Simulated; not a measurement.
For rock-salt SrO, PBEsol (plane waves, PAW) gives:

| Property | Result |
|---|---|
| equilibrium lattice constant a | 5.122 Å |
| bulk modulus B0 | 93.9 GPa |
| cohesive energy | 5.41 eV/atom |

What does r²SCAN+rVV10 (PAW) give for the same quantities?


- lattice constant a: 5.140 Å (grows by 0.4 %)
- bulk modulus: 96.7 GPa (rises by 3.0 %)
- cohesive energy: 5.44 eV/atom (increases by 0.03 eV/atom)

For comparison: lattice constant a 5.16 Å (measured, 300 K, not corrected to a static lattice; as tabulated in Santana et al. (2016), arXiv:1608.06321); bulk modulus 91 GPa (measured, 300 K, no zero-point or thermal correction; as tabulated in Santana et al. (2016), arXiv:1608.06321); cohesive energy 5.23 ± 0.03 eV/atom (worked out here from tabulated enthalpies at 298 K, copied from a table, unchecked, brought to a static lattice with a Debye model, atoms in their spin–orbit ground levels; inputs from the CRC Handbook).

Changes are worked out from the printed values.

Unless a cell is named, each level is at its own relaxed cell (PBEsol 16.80, r²SCAN+rVV10 16.98 Å³/atom).

The program's density-functional and Hartree–Fock values are scalar-relativistic unless marked +SOC, with PAW data made under PBE.
